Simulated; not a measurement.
# AlN (triplet): from Hartree-Fock to the top rungs at distance Al1–N2 = 2.431 Å, cc-pVDZ

Aim: climb from Hartree-Fock through coupled cluster and multireference methods for AlN (triplet) at one geometry and basis, and see what each rung misses.

The runs use an electronic-structure code, Gaussian basis; cc-pVDZ, core rule «outside noble gas», up to 6 orbitals frozen.

Plan: UHF; CCSD(T) on ROHF; CCSD(T) on UHF; BCCD(T) on ROHF; CISD; CCSDT(Q) on ROHF; CCSDT(Q) on UHF; CCSDTQ on ROHF; CCSDTQ on UHF; CASSCF and MRCISD+Q, 4 electrons in 4 orbitals; CASSCF and NEVPT2, 4 electrons in 4 orbitals; CASSCF and MRCISD+Q, 8 electrons in 8 orbitals; CASSCF and MRCISD+Q(relaxed), 8 electrons in 8 orbitals; CASSCF and NEVPT2, 8 electrons in 8 orbitals; Full CI.

1 further run of the same task is left out (for a known fault of the program).

**1. The system**

The geometry derives from a PBE0/def2-TZVP stationary point (not a proven minimum). One bond is set to the value named and the two fragments are kept rigid.

2 atoms, charge 0, spin multiplicity 3.

Atoms are counted from 1 here; the program's logs count them from 0.

No contacts short enough for the rule that draws bonds.

In the tables R marks a restricted open-shell determinant and U an unrestricted one; 'pair' is the active space of 4 electrons in 4 orbitals; 'valence' is the active space of 8 electrons in 8 orbitals; energies count from the table's Hartree-Fock row.

**2. UHF**

in.yaml reads:

```yaml
crystal:
  periodic: [false, false, false]
  atoms:
    - {symbol: Al, position_ang: [0.000000, 0.000000, 0.000000]}
    - {symbol: N, position_ang: [0.000000, 0.000000, 2.431000]}
basis:
  gaussian: {orbitals: cc-pVDZ}
magnetization: {spin_polarized: true, initial_magnetization: 2}
hamiltonian: {xc: hf}
output: {orbitals: {seedname: orbitals}}
```

The run is started by

```sh
$ dft run in.yaml --threads 1 --pin off --events-out ev --progress --plain --max-ram 8192MiB --backend cpu
```

Standard output:

```text
Functional definition: HF
  name "HF"
  cite "Fock, Z. Phys. 61, 126 (1930) doi:10.1007/BF01340294"
  parent pbe
  exchange = exact_x
  correlation = 0
318 factors; integrals over basis functions are off by at most 5.7e-4 eV
mean field evaluation 1: about -8057.8661 eV, gradient 1.7e1 eV
mean field evaluation 2: about -8057.8786 eV, gradient 1.7e1 eV
mean field evaluation 4: about -8060.6848 eV, gradient 2.3e0 eV
mean field evaluation 8: about -8060.7299 eV, gradient 1.6e0 eV
mean field evaluation 16: about -8061.6752 eV, gradient 1.2e-4 eV
mean field evaluation 32: about -8061.8041 eV, gradient 3.2e-1 eV
mean field evaluation 64: about -8061.7441 eV, gradient 5.1e-1 eV
mean field evaluation 96: about -8061.6962 eV, gradient 1.6e-1 eV
mean field evaluation 128: about -8060.7517 eV, gradient 1.0e0 eV
mean field evaluation 160: about -8058.3102 eV, gradient 1.0e1 eV
mean field evaluation 192: about -8059.8451 eV, gradient 2.6e-1 eV
mean field evaluation 224: about -8060.6055 eV, gradient 2.3e0 eV
mean field evaluation 256: about -8061.6909 eV, gradient 1.0e0 eV
mean field -8061.81378233 eV, -296.2661920071 hartree, gradient 4.5e-7 eV, S^2 2.304027; 5 other end points of the search recorded, 0 dependent functions left out
reference -8061.81378233 eV, -296.2661920071 hartree; 11, 9 occupied and 21, 23 virtual orbitals, 318 factors
Total energy: -8061.81378233 eV, -296.2661920071 hartree
```

Wall time 0.8 s (1 thread of AMD EPYC 7R13, shared host).

From the report: ⟨S²⟩ of the determinant 2.304 (pure triplet: 2.00).

**3. CCSD(T) on ROHF**

in.yaml reads:

```yaml
crystal:
  periodic: [false, false, false]
  atoms:
    - {symbol: Al, position_ang: [0.000000, 0.000000, 0.000000]}
    - {symbol: N, position_ang: [0.000000, 0.000000, 2.431000]}
basis:
  gaussian: {orbitals: cc-pVDZ}
magnetization: {spin_polarized: false, initial_magnetization: 2}
correlation: {method: ccsd_t, electrons: outside_noble_gas}
output: {forces: true}
```

Launched as before.

Standard output (excerpt; [...] marks lines left out):

```text
Functional definition: HF
  name "HF"
  cite "Fock, Z. Phys. 61, 126 (1930) doi:10.1007/BF01340294"
  parent pbe
[...]
318 factors; integrals over basis functions are off by at most 5.7e-4 eV
[...]
mean field -8061.46962065 eV, -296.2535442985 hartree, gradient 3.8e-6 eV, S^2 2.000000; 12 other end points of the search recorded, 0 dependent functions left out
[...]
determinant -8061.46962065 eV, -296.2535442985 hartree, with singles and doubles -8066.41341431 eV, -296.4352253644 hartree
determinant -8060.49487009 eV, -296.2177228762 hartree, with singles and doubles -8065.65419263 eV, -296.4073244825 hartree
determinant -8053.79618995 eV, -295.9715509215 hartree, with singles and doubles -8058.77299712 eV, -296.1544452115 hartree
6 core orbitals not correlated: weight in the atoms' cores, before any rotation towards them, 1.000 or more for the frozen orbitals, at most 0.000 for the correlated occupied ones
reference -8061.46962065 eV, -296.2535442985 hartree; 5, 3 occupied and 21, 23 virtual orbitals, 318 factors
second order -3.90323038 eV of doubles, -0.09950755 eV of singles
cycle   1  -4.94492523 eV  change   -1.1e-3 eV  update   2.1e-3
[...]
cycle  13  -4.94710377 eV  change   -6.7e-9 eV  update   2.9e-7
perturbative correction -0.14514730 eV, -0.0053340649 hartree
[...]
Total energy: -8066.56187172 eV, -296.4406810736 hartree
Atom 0 at     0.000000     0.000000     0.000000 Å, force    -0.000000     0.000000     1.868844 eV/Å
Atom 1 at     0.000000     0.000000     2.431000 Å, force     0.000000     0.000000    -1.868844 eV/Å
Dipole moment:    -0.000000     0.000000    -0.498594 e Å
```

Wall time 2.6 s (1 thread of AMD EPYC 7R13, shared host).

From the report: correlation -5.0923 eV; T1 0.042; largest double amplitude 0.11.

**4. CCSD(T) on UHF**

in.yaml: that of step 3 with these lines changed.

```diff
@@ -7,3 +7,3 @@
   gaussian: {orbitals: cc-pVDZ}
-magnetization: {spin_polarized: false, initial_magnetization: 2}
+magnetization: {spin_polarized: true, initial_magnetization: 2}
 correlation: {method: ccsd_t, electrons: outside_noble_gas}
```

The command is unchanged.

Standard output (excerpt; [...] marks lines left out):

```text
Functional definition: HF
  name "HF"
  cite "Fock, Z. Phys. 61, 126 (1930) doi:10.1007/BF01340294"
  parent pbe
[...]
318 factors; integrals over basis functions are off by at most 5.7e-4 eV
[...]
mean field -8061.81378233 eV, -296.2661920071 hartree, gradient 1.2e-6 eV, S^2 2.304027; 19 other end points of the search recorded, 0 dependent functions left out
determinant -8061.81378233 eV, -296.2661920071 hartree, with singles and doubles -8066.42280185 eV, -296.4355703504 hartree
determinant -8061.67520248 eV, -296.2610992912 hartree, with singles and doubles -8065.78491082 eV, -296.4121282871 hartree
determinant -8060.22698216 eV, -296.2078781762 hartree, with singles and doubles -8065.29166519 eV, -296.3940018448 hartree
determinant -8059.87249184 eV, -296.1948508972 hartree, with singles and doubles -8064.05874757 eV, -296.3486929580 hartree
determinant -8059.84725369 eV, -296.1939234125 hartree, with singles and doubles -8063.98861880 eV, -296.3461157731 hartree
determinant -8058.35426945 eV, -296.1390572535 hartree, with singles and doubles -8062.55419530 eV, -296.2934016818 hartree
6 core orbitals not correlated: weight in the atoms' cores, before any rotation towards them, 1.000 or more for the frozen orbitals, at most 0.000 for the correlated occupied ones
reference -8061.81378233 eV, -296.2661920071 hartree; 5, 3 occupied and 21, 23 virtual orbitals, 318 factors
second order -3.54514304 eV of doubles, -0.00000000 eV of singles
cycle   1  -4.60924213 eV  change   -2.2e-4 eV  update   3.7e-3
[...]
cycle  19  -4.61787023 eV  change    1.7e-9 eV  update   2.3e-8
perturbative correction -0.12414454 eV, -0.0045622279 hartree
[...]
Total energy: -8066.55579711 eV, -296.4404578358 hartree
Atom 0 at     0.000000     0.000000     0.000000 Å, force     0.000000     0.000000     1.927021 eV/Å
Atom 1 at     0.000000     0.000000     2.431000 Å, force     0.000000     0.000000    -1.927021 eV/Å
Dipole moment:    -0.000000    -0.000000    -0.509350 e Å
```

Wall time 6 s (1 thread of AMD EPYC 7R13, shared host).

From the report: ⟨S²⟩ of the determinant 2.304 (pure triplet: 2.00); correlation -4.7420 eV; T1 0.053; largest double amplitude 0.09.

**5. BCCD(T) on ROHF**

in.yaml reads:

```yaml
crystal:
  periodic: [false, false, false]
  atoms:
    - {symbol: Al, position_ang: [0.000000, 0.000000, 0.000000]}
    - {symbol: N, position_ang: [0.000000, 0.000000, 2.431000]}
basis:
  gaussian: {orbitals: cc-pVDZ}
magnetization: {spin_polarized: false, initial_magnetization: 2}
correlation: {method: bccd_t, electrons: outside_noble_gas}
```

The command is unchanged.

Standard output (excerpt; [...] marks lines left out):

```text
Functional definition: HF
  name "HF"
  cite "Fock, Z. Phys. 61, 126 (1930) doi:10.1007/BF01340294"
  parent pbe
[...]
318 factors; integrals over basis functions are off by at most 5.7e-4 eV
[...]
mean field -8061.46962065 eV, -296.2535442985 hartree, gradient 3.8e-6 eV, S^2 2.000000; 12 other end points of the search recorded, 0 dependent functions left out
[...]
determinant -8061.46962065 eV, -296.2535442985 hartree, with singles and doubles -8066.41341431 eV, -296.4352253644 hartree
determinant -8060.49487009 eV, -296.2177228762 hartree, with singles and doubles -8065.65419263 eV, -296.4073244825 hartree
determinant -8053.79618995 eV, -295.9715509215 hartree, with singles and doubles -8058.77299712 eV, -296.1544452115 hartree
6 core orbitals not correlated: weight in the atoms' cores, before any rotation towards them, 1.000 or more for the frozen orbitals, at most 0.000 for the correlated occupied ones
reference -8061.46962065 eV, -296.2535442985 hartree; 5, 3 occupied and 21, 23 virtual orbitals, 318 factors
second order -3.90323038 eV of doubles, -0.09950755 eV of singles
cycle   1  -4.93919333 eV  change    4.6e-3 eV  update   1.9e-2
[...]
cycle  13  -4.93859972 eV  change   -4.2e-7 eV  update   4.9e-6
perturbative correction -0.14946485 eV, -0.0054927318 hartree
Total energy: -8066.55768522 eV, -296.4405272226 hartree
```

Wall time 2.9 s (1 thread of AMD EPYC 7R13, shared host).

From the report: correlation -5.0881 eV; largest double amplitude 0.10.

**6. CISD**

in.yaml: that of step 5 with these lines changed.

```diff
@@ -8,2 +8,2 @@
 magnetization: {spin_polarized: false, initial_magnetization: 2}
-correlation: {method: bccd_t, electrons: outside_noble_gas}
+correlation: {active_space: {ras: {orbitals: [3, 2, 21], electrons: 8, max_holes: 2, max_particles: 2}, fixed_orbitals: true}}
```

Launched as before.

Standard output:

```text
Functional definition: HF
  name "HF"
  cite "Fock, Z. Phys. 61, 126 (1930) doi:10.1007/BF01340294"
  parent pbe
  exchange = exact_x
  correlation = 0
318 factors; integrals over basis functions are off by at most 5.7e-4 eV
mean field evaluation 1: about -8057.1428 eV, gradient 2.1e1 eV
mean field evaluation 2: about -8057.1508 eV, gradient 2.1e1 eV
mean field evaluation 4: about -8059.9222 eV, gradient 3.9e0 eV
mean field evaluation 8: about -8060.4828 eV, gradient 5.6e-1 eV
mean field evaluation 16: about -8060.4949 eV, gradient 8.0e-7 eV
mean field evaluation 32: about -8061.4696 eV, gradient 2.2e-6 eV
mean field evaluation 64: about -8058.4191 eV, gradient 1.4e1 eV
mean field evaluation 96: about -8053.7950 eV, gradient 3.5e-1 eV
mean field evaluation 128: about -8060.4949 eV, gradient 1.4e-3 eV
mean field -8061.46962065 eV, -296.2535442985 hartree, gradient 3.8e-6 eV, S^2 2.000000; 12 other end points of the search recorded, 0 dependent functions left out
reference -8061.46962065 eV, -296.2535442985 hartree; 11, 9 occupied and 21, 23 virtual orbitals, 318 factors
state -8066.08535812 eV, -296.4231695220 hartree
Total energy: -8066.08535812 eV, -296.4231695220 hartree
```

Run time: 1.7 s. Hardware: 1 thread of AMD EPYC 7R13, shared host.

From the report: 9,528 determinants.

**7. CCSDT(Q) on ROHF**

in.yaml: that of step 6 with these lines changed.

```diff
@@ -8,2 +8,2 @@
 magnetization: {spin_polarized: false, initial_magnetization: 2}
-correlation: {active_space: {ras: {orbitals: [3, 2, 21], electrons: 8, max_holes: 2, max_particles: 2}, fixed_orbitals: true}}
+correlation: {method: ccsdt_q, electrons: outside_noble_gas}
```

Launched as before.

Standard output (excerpt; [...] marks lines left out):

```text
Functional definition: HF
  name "HF"
  cite "Fock, Z. Phys. 61, 126 (1930) doi:10.1007/BF01340294"
  parent pbe
[...]
572 factors; integrals over basis functions are off by at most 1.2e-7 eV
[...]
mean field -8061.46963932 eV, -296.2535449846 hartree, gradient 3.8e-6 eV, S^2 2.000000; 12 other end points of the search recorded, 0 dependent functions left out
[...]
determinant -8061.46963932 eV, -296.2535449846 hartree, with singles and doubles -8066.41343963 eV, -296.4352262950 hartree
determinant -8060.49489095 eV, -296.2177236428 hartree, with singles and doubles -8065.65421210 eV, -296.4073251978 hartree
determinant -8053.79625015 eV, -295.9715531340 hartree, with singles and doubles -8058.77305056 eV, -296.1544471754 hartree
6 core orbitals not correlated: weight in the atoms' cores, before any rotation towards them, 1.000 or more for the frozen orbitals, at most 0.000 for the correlated occupied ones
reference -8061.46963932 eV, -296.2535449846 hartree; 5, 3 occupied and 21, 23 virtual orbitals, 572 factors
second order -3.90325143 eV of doubles, -0.09950638 eV of singles
cycle   1  -4.57711514 eV  change   -5.7e-1 eV  update   9.7e-2
[...]
cycle  28  -5.13481990 eV  change   -1.8e-7 eV  update   6.8e-7
perturbative correction -0.01434303 eV, -0.0005270965 hartree
Total energy: -8066.61880225 eV, -296.4427732320 hartree
```

Run time: 8.5 s. Hardware: 1 thread of AMD EPYC 7R13, shared host.

From the report: correlation -5.1492 eV; T1 0.043; largest double amplitude 0.13.

**8. CCSDT(Q) on UHF**

in.yaml: that of step 7 with these lines changed.

```diff
@@ -7,3 +7,3 @@
   gaussian: {orbitals: cc-pVDZ}
-magnetization: {spin_polarized: false, initial_magnetization: 2}
+magnetization: {spin_polarized: true, initial_magnetization: 2}
 correlation: {method: ccsdt_q, electrons: outside_noble_gas}
```

Launched as before.

Standard output (excerpt; [...] marks lines left out):

```text
Functional definition: HF
  name "HF"
  cite "Fock, Z. Phys. 61, 126 (1930) doi:10.1007/BF01340294"
  parent pbe
[...]
572 factors; integrals over basis functions are off by at most 1.2e-7 eV
[...]
mean field -8061.81379675 eV, -296.2661925369 hartree, gradient 1.5e-6 eV, S^2 2.304027; 19 other end points of the search recorded, 0 dependent functions left out
determinant -8061.81379675 eV, -296.2661925369 hartree, with singles and doubles -8066.42282805 eV, -296.4355713132 hartree
determinant -8061.67521583 eV, -296.2610997821 hartree, with singles and doubles -8065.78492775 eV, -296.4121289096 hartree
determinant -8060.22701921 eV, -296.2078795378 hartree, with singles and doubles -8065.29168799 eV, -296.3940026824 hartree
determinant -8059.87253147 eV, -296.1948523537 hartree, with singles and doubles -8064.05879015 eV, -296.3486945228 hartree
determinant -8059.84731839 eV, -296.1939257901 hartree, with singles and doubles -8063.98868560 eV, -296.3461182281 hartree
determinant -8058.35429919 eV, -296.1390583466 hartree, with singles and doubles -8062.55424136 eV, -296.2934033745 hartree
6 core orbitals not correlated: weight in the atoms' cores, before any rotation towards them, 1.000 or more for the frozen orbitals, at most 0.000 for the correlated occupied ones
reference -8061.81379675 eV, -296.2661925369 hartree; 5, 3 occupied and 21, 23 virtual orbitals, 572 factors
second order -3.54516129 eV of doubles, -0.00000000 eV of singles
cycle   1  -4.14901161 eV  change   -6.0e-1 eV  update   9.0e-2
[...]
cycle  28  -4.79372425 eV  change   -6.0e-7 eV  update   3.9e-7
perturbative correction -0.01451827 eV, -0.0005335366 hartree
Total energy: -8066.62203927 eV, -296.4428921903 hartree
```

Wall time 14 s (1 thread of AMD EPYC 7R13, shared host).

From the report: ⟨S²⟩ of the determinant 2.304 (pure triplet: 2.00); correlation -4.8082 eV; T1 0.060; largest double amplitude 0.11.

**9. CCSDTQ on ROHF**

in.yaml reads:

```yaml
crystal:
  periodic: [false, false, false]
  atoms:
    - {symbol: Al, position_ang: [0.000000, 0.000000, 0.000000]}
    - {symbol: N, position_ang: [0.000000, 0.000000, 2.431000]}
basis:
  gaussian: {orbitals: cc-pVDZ}
magnetization: {spin_polarized: false, initial_magnetization: 2}
correlation: {method: ccsdtq, electrons: outside_noble_gas}
```

The run is started by

```sh
$ dft run in.yaml --threads 2 --pin off --events-out ev --progress --plain --max-ram 24576MiB --backend cuda --devices 0, --max-vram 18GiB
```

Standard output (excerpt; [...] marks lines left out):

```text
Functional definition: HF
  name "HF"
  cite "Fock, Z. Phys. 61, 126 (1930) doi:10.1007/BF01340294"
  parent pbe
[...]
572 factors; integrals over basis functions are off by at most 1.2e-7 eV
[...]
mean field -8061.46963932 eV, -296.2535449846 hartree, gradient 3.5e-6 eV, S^2 2.000000; 12 other end points of the search recorded, 0 dependent functions left out
[...]
determinant -8061.46963932 eV, -296.2535449846 hartree, with singles and doubles -8066.41343837 eV, -296.4352262485 hartree
determinant -8060.49489095 eV, -296.2177236428 hartree, with singles and doubles -8065.65421101 eV, -296.4073251578 hartree
determinant -8053.79625015 eV, -295.9715531340 hartree, with singles and doubles -8058.77305021 eV, -296.1544471626 hartree
6 core orbitals not correlated: weight in the atoms' cores, before any rotation towards them, 1.000 or more for the frozen orbitals, at most 0.000 for the correlated occupied ones
reference -8061.46963932 eV, -296.2535449846 hartree; 5, 3 occupied and 21, 23 virtual orbitals, 572 factors
second order -3.90325143 eV of doubles, -0.09950638 eV of singles
cycle   1  -4.57711628 eV  change   -5.7e-1 eV  update   9.7e-2
[...]
cycle  31  -5.15011210 eV  change    4.2e-7 eV  update   9.6e-7
Total energy: -8066.61975142 eV, -296.4428081133 hartree
```

Wall time 27 s (1 × H100 (card shared with other runs) with 2 threads of AMD EPYC 7R13, shared host); peak host memory 0.85 GiB.

From the report: correlation -5.1501 eV; T1 0.043; largest double amplitude 0.13.

**10. CCSDTQ on UHF**

in.yaml: that of step 9 with these lines changed.

```diff
@@ -7,3 +7,3 @@
   gaussian: {orbitals: cc-pVDZ}
-magnetization: {spin_polarized: false, initial_magnetization: 2}
+magnetization: {spin_polarized: true, initial_magnetization: 2}
 correlation: {method: ccsdtq, electrons: outside_noble_gas}
```

The command is unchanged.

Standard output (excerpt; [...] marks lines left out):

```text
Functional definition: HF
  name "HF"
  cite "Fock, Z. Phys. 61, 126 (1930) doi:10.1007/BF01340294"
  parent pbe
[...]
572 factors; integrals over basis functions are off by at most 1.2e-7 eV
[...]
mean field -8061.81379675 eV, -296.2661925369 hartree, gradient 1.5e-6 eV, S^2 2.304027; 19 other end points of the search recorded, 0 dependent functions left out
determinant -8061.81379675 eV, -296.2661925369 hartree, with singles and doubles -8066.42282643 eV, -296.4355712537 hartree
determinant -8061.67521583 eV, -296.2610997821 hartree, with singles and doubles -8065.78492659 eV, -296.4121288667 hartree
determinant -8060.22701921 eV, -296.2078795378 hartree, with singles and doubles -8065.29167753 eV, -296.3940022983 hartree
determinant -8059.87253147 eV, -296.1948523537 hartree, with singles and doubles -8064.05878684 eV, -296.3486944010 hartree
determinant -8059.84731839 eV, -296.1939257901 hartree, with singles and doubles -8063.98868178 eV, -296.3461180877 hartree
determinant -8058.35429919 eV, -296.1390583466 hartree, with singles and doubles -8062.55424673 eV, -296.2934035718 hartree
6 core orbitals not correlated: weight in the atoms' cores, before any rotation towards them, 1.000 or more for the frozen orbitals, at most 0.000 for the correlated occupied ones
reference -8061.81379675 eV, -296.2661925369 hartree; 5, 3 occupied and 21, 23 virtual orbitals, 572 factors
second order -3.54516129 eV of doubles, -0.00000000 eV of singles
cycle   1  -4.14901254 eV  change   -6.0e-1 eV  update   9.0e-2
[...]
cycle  32  -4.80701903 eV  change   -2.7e-7 eV  update   5.7e-7
Total energy: -8066.62081578 eV, -296.4428472278 hartree
```

It took 63 s on 1 × H100 (card shared with other runs) with 2 threads of AMD EPYC 7R13, shared host; peak host memory 0.84 GiB.

From the report: ⟨S²⟩ of the determinant 2.304 (pure triplet: 2.00); correlation -4.8070 eV; T1 0.060; largest double amplitude 0.11.

[end of part 1 of 2]
